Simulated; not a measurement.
# BSiH (singlet): correlated methods under varied settings at distance Si1–H3 = 3.254 Å

Aim: run BSiH (singlet) at one geometry under a spread of methods and options, and see what each costs and gives.

Method: the settings change from run to run; program: unnamed code, Gaussian basis.

29 further runs of the same task are left out: 12 for a known fault of the program, 13 that didn't finish, 4 set aside as unsound or not needed.

## (1) The system

The geometry derives from a PBE0/def2-TZVP stationary point (not a proven minimum). One bond is set to the value named and the two fragments are kept rigid.

3 atoms, charge 0, spin multiplicity 1.

Atoms are counted from 1 here; the program's logs count them from 0.

Bond lengths: Si1–B2 2.039 Å.

## (2) BCCD(T) on RHF/def2-mTZVP

in.yaml reads:

```yaml
crystal:
  periodic: [false, false, false]
  atoms:
    - {symbol: Si, position_ang: [0.000000, 0.000000, -0.405148]}
    - {symbol: B, position_ang: [0.000000, 0.000000, -2.443704]}
    - {symbol: H, position_ang: [0.000000, 0.000000, 2.848852]}
basis:
  gaussian: {orbitals: def2-mTZVP}
magnetization: {spin_polarized: false}
correlation: {method: bccd_t, electrons: all}
```

Command:

```
> dft run in.yaml --threads 1 --pin off --events-out ev --progress --plain --max-ram 2393MiB
```

Log, shortened:

```text
Functional definition: HF
  name "HF"
  cite "Fock, Z. Phys. 61, 126 (1930) doi:10.1007/BF01340294"
  parent pbe
[...]
391 factors; integrals over basis functions are off by at most 1.2e-3 eV
[...]
mean field -8538.34610260 eV, -313.7784317718 hartree, gradient 8.8e-6 eV, S^2 0.000000; 13 other end points of the search recorded, 0 dependent functions left out; unrestricted orbitals would lower it
[...]
determinant -8538.34610260 eV, -313.7784317718 hartree, with singles and doubles -8546.26460132 eV, -314.0694312324 hartree
determinant -8538.34382171 eV, -313.7783479506 hartree, with singles and doubles -8546.26166404 eV, -314.0693232892 hartree
determinant -8536.65034639 eV, -313.7161138804 hartree, with singles and doubles -8542.53308862 eV, -313.9323006700 hartree
determinant -8535.89215069 eV, -313.6882507023 hartree, with singles and doubles -8544.73046016 eV, -314.0130525847 hartree
determinant -8538.34610260 eV, -313.7784317718 hartree, with singles and doubles -8546.77550058 eV, -314.0882064339 hartree
determinant -8538.34382171 eV, -313.7783479506 hartree, with singles and doubles -8546.77734826 eV, -314.0882743347 hartree
determinant -8538.34382171 eV, -313.7783479506 hartree, with singles and doubles -8546.26166314 eV, -314.0693232561 hartree
determinant -8538.34382171 eV, -313.7783479506 hartree, with singles and doubles -8546.77734717 eV, -314.0882742949 hartree
unrestricted determinant -8542.68821698 eV, -313.9380015321 hartree, S^2 2.1747
reference -8538.34382171 eV, -313.7783479506 hartree; 10, 10 occupied and 34, 34 virtual orbitals, 391 factors
second order -6.67808677 eV of doubles, -0.00000000 eV of singles
cycle   1  -8.48951842 eV  change   -5.6e-2 eV  update   1.4e-1
[...]
cycle  19  -8.43767168 eV  change   -4.9e-6 eV  update   5.5e-6
perturbative correction -0.97264496 eV, -0.0357440429 hartree
WARN: these amplitudes may be one of several solutions (largest doubles amplitude 0.68, level shift 4.65 eV)
Total energy: -8547.75413835 eV, -314.1241707087 hartree
```

Wall time 7 s (1 thread of Arm Neoverse V2, shared host).

From the report: correlation -9.4103 eV; largest double amplitude 0.68. The report flags that the cluster equations may have other roots.

## (3) CASSCF(4,8)/def2-mTZVP

in.yaml, as its differences from that of step 2:

```diff
@@ -8,3 +8,2 @@
   gaussian: {orbitals: def2-mTZVP}
-magnetization: {spin_polarized: false}
-correlation: {method: bccd_t, electrons: all}
+correlation: {active_space: {window: {electrons: 4, orbitals: 8}}}
```

Launched as before.

Log:

```text
Functional definition: HF
  name "HF"
  cite "Fock, Z. Phys. 61, 126 (1930) doi:10.1007/BF01340294"
  parent pbe
  exchange = exact_x
  correlation = 0
391 factors; integrals over basis functions are off by at most 1.2e-3 eV
mean field evaluation 1: about -8536.1527 eV, gradient 1.5e1 eV
mean field evaluation 2: about -8536.1532 eV, gradient 1.5e1 eV
mean field evaluation 4: about -8538.2821 eV, gradient 2.6e0 eV
mean field evaluation 8: about -8538.3431 eV, gradient 1.4e-1 eV
mean field evaluation 16: about -8538.3358 eV, gradient 1.0e0 eV
mean field evaluation 32: about -8536.1527 eV, gradient 1.5e1 eV
mean field evaluation 64: about -8535.8922 eV, gradient 1.0e-3 eV
mean field evaluation 96: about -8538.3460 eV, gradient 3.8e-2 eV
mean field evaluation 128: about -8538.3524 eV, gradient 2.2e-2 eV
mean field -8538.34610260 eV, -313.7784317718 hartree, gradient 8.8e-6 eV, S^2 0.000000; 12 other end points of the search recorded, 0 dependent functions left out
reference -8538.34610260 eV, -313.7784317718 hartree; 10, 10 occupied and 34, 34 virtual orbitals, 391 factors
state -8542.81793825 eV, -313.9427687008 hartree
Total energy: -8542.81793825 eV, -313.9427687008 hartree
```

Wall time 6.5 s (1 thread of Arm Neoverse V2, shared host).

From the report: 784 determinants; active occupations 1.18, 1.04, 0.82, 0.81, 0.09, 0.06, 0.01, 0.00.

## (4) MRCISD+Q(relaxed)(4,6)/cc-pVDZ

in.yaml, as its differences from that of step 3:

```diff
@@ -7,3 +7,3 @@
 basis:
-  gaussian: {orbitals: def2-mTZVP}
-correlation: {active_space: {window: {electrons: 4, orbitals: 8}}}
+  gaussian: {orbitals: cc-pVDZ}
+correlation: {method: fic_mrcisd_q_relaxed, electrons: outside_noble_gas, active_space: {window: {electrons: 4, orbitals: 6}, states: [{multiplicity: 1, weights: [1, 1, 1]}]}}
```

Launched as before.

Log, shortened:

```text
Functional definition: HF
  name "HF"
  cite "Fock, Z. Phys. 61, 126 (1930) doi:10.1007/BF01340294"
  parent pbe
[...]
655 factors; integrals over basis functions are off by at most 1.5e-7 eV
[...]
mean field -8538.34842466 eV, -313.7785171057 hartree, gradient 2.0e-6 eV, S^2 0.000000; 11 other end points of the search recorded, 0 dependent functions left out; unrestricted orbitals would lower it
reference -8538.34830270 eV, -313.7785126240 hartree; 10, 10 occupied and 27, 27 virtual orbitals, 655 factors
state -8542.63841277 eV, -313.9361712612 hartree
state -8542.63841277 eV, -313.9361712612 hartree
state -8542.43331918 eV, -313.9286342104 hartree
contracted CI cycle   1: correlation 0.00000000 eV, 0.0000000000 hartree, residual 1.14e1 eV
contracted CI cycle   2: correlation -3.31543535 eV, -0.1218400019 hartree, residual 2.41e0 eV
[...]
contracted CI cycle   5: correlation -3.57426658 eV, -0.1313518739 hartree, residual 2.26e-1 eV
contracted CI cycle   6: correlation -3.57611175 eV, -0.1314196829 hartree, residual 1.11e-1 eV
contracted CI cycle   7: correlation -3.57658618 eV, -0.1314371178 hartree, residual 5.86e-2 eV
contracted CI cycle   8: correlation -3.57669905 eV, -0.1314412656 hartree, residual 2.83e-2 eV
contracted CI cycle   9: correlation -3.57672414 eV, -0.1314421878 hartree, residual 1.33e-2 eV
contracted CI cycle  10: correlation -3.57673001 eV, -0.1314424034 hartree, residual 5.25e-3 eV
contracted CI cycle  11: correlation -3.57673095 eV, -0.1314424380 hartree, residual 2.03e-3 eV
contracted CI cycle  12: correlation -3.57673107 eV, -0.1314424426 hartree, residual 7.06e-4 eV
contracted CI cycle  13: correlation -3.57673109 eV, -0.1314424431 hartree, residual 2.71e-4 eV
state -8542.43331918 eV, -313.9286342104 hartree; corrected -8546.46675844 eV, -314.0768603694 hartree
Total energy: -8546.57302268 eV, -314.0807655082 hartree
```

Run time: 2.5 s. Hardware: 1 thread of Arm Neoverse V2, shared host.

From the report: 56 determinants; active occupations (of the averaged states) 1.11, 0.93, 0.93, 0.89, 0.07, 0.07.

## (5) The runs in one table

 † marks a result that the program doubts.

```tsv
level	correlated	functions	energy (eV)	time
BCCD(T) on RHF/def2-mTZVP †	all	44	-8547.7541	7 s
CASSCF(4,8)/def2-mTZVP		44	-8542.8179	6.5 s
MRCISD+Q(relaxed)(4,6)/cc-pVDZ (mean of several states)	outside noble gas	37	-8546.5730	2.5 s
```

## (6) Outcome

```
quantity                                                           value
    runs                                                               3
quickest  MRCISD+Q(relaxed)(4,6)/cc-pVDZ (mean of several states), 2.5 s
 slowest                                BCCD(T) on RHF/def2-mTZVP †, 7 s
```

In words: Total energies in different bases, with other cores or another treatment of relativity can't be set against each other. BCCD(T) on RHF/def2-mTZVP † took 3 times as long as MRCISD+Q(relaxed)(4,6)/cc-pVDZ (mean of several states); the jobs differ in more than the method.
